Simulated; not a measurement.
An input:

Input:
```yaml
crystal:
  lattice:
    - [4.2781372016, 0.0, 0.0]
    - [-2.1390686008, 3.7049754974, 0.0]
    - [0.0, 0.0, 5.9274460951]
  atoms:
    - { symbol: Te, position: [0.2862501609, 0.0, 0.3333333333] }
    - { symbol: Te, position: [0.0, 0.2862501609, 0.6666666667] }
    - { symbol: Te, position: [0.7137498391, 0.7137498391, 0.0] }
kpoints:
  mp_grid: { grid: [11, 11, 7] }
  band_path:
    path:
      - [[0.0, 0.0, 0.0], [0.5, 0.0, 0.0], [0.3333333333, 0.3333333333, 0.0], [0.0, 0.0, 0.0], [0.0, 0.0, 0.5], [0.5, 0.0, 0.5], [0.3333333333, 0.3333333333, 0.5], [0.0, 0.0, 0.5]]  # Γ-M-K-Γ-A-L-H-A
      - [[0.5, 0.0, 0.5], [0.5, 0.0, 0.0]]  # L-M
      - [[0.3333333333, 0.3333333333, 0.5], [0.3333333333, 0.3333333333, 0.0]]  # H-K
    npoints: 12
basis: { xc_grid: 2 }
hamiltonian:
  xc: lda
  pseudopotentials: { kind: paw }
scf:
  n_extra_bands: 8
  convergence: { dr2_threshold: 0.0000000001 }
  occupations: { method: gaussian, width: 0.05 }
checkpoint: { write: metal.run }
output:
  forces: true
  stress: true
  eigenvalues: true
  cutoff_correction: 700 eV
  dos:
    e_range: [-15.0, 12.0]
    de: 0.05
    nscf_kmesh: { grid: [17, 17, 11] }
    projected: { site_lists: { cell: [Te] } }
```

Question: How many symmetry operations and irreducible k-points will the run report?

Answer: 6 operations, 94 of 847 k-points.

Question: With a cutoff of 420 eV, how many plane waves at Γ?

Answer: 1837.

It took roughly 80 core-seconds on shared server cores.

Space group P3_121 (trigonal Se type). The cell was relaxed with LDA under the symmetry of its start. A crystal of weakly bound chains computed without a dispersion correction: the cell and the soft elastic constants depend strongly on that. The measured gap is 0.33 eV (compiled measured gap; kind and temperature not stated; temperature not stated; as given in Manish Kothakonda, Aaron D. Kaplan, Eric B. Isaacs et al., ACS Materials Au (2022), arXiv:2208.02841), which this level misses. Spin–orbit coupling is left out wherever it is not named.

Potentials: the later of the program's two PAW sets.

The program is a plane-wave DFT code.
